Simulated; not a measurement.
# Direct gap at Γ of rock-salt ScN: levels of theory against measurement

Reference value: 3.75 eV (measured, temperature not stated, no zero-point or thermal correction, not to be confused with the smaller direct gap at X, about 2.15 eV; as tabulated in Mu et al. (2021), arXiv:2105.07323).

**Question.** What do revPBE, rVV10, r²SCAN-D4, LC-ωPBE, Hartree–Fock give, and how far is each from the reference?

**Answer.** 
| level (code) | value (eV) | cell (Å³/atom) | difference (eV) |
|---|---|---|---|
| revPBE | 2.43 | 11.67 | -1.32 |
| rVV10 | 2.37 | 11.62 | -1.38 |
| r²SCAN-D4 | 2.83 | 11.27 | -0.92 |
| LC-ωPBE | 8.79 | 11.23 | +5.04 |
| Hartree–Fock | 11.72 | 11.40 | +7.97 |

Semilocal Kohn–Sham gaps run low as a rule, and all computed gaps are for a static lattice, while measured ones hold electron–phonon shifts unless said otherwise.  Values are at the level's own relaxed cell; Hartree–Fock at the measured cell. Cutoffs and k meshes differ between the levels. The program's density-functional and Hartree–Fock values are scalar-relativistic unless marked +SOC, with PAW data made under PBE.

Differences are worked out from the printed values.

The program is a quantum-chemistry and plane-wave code.
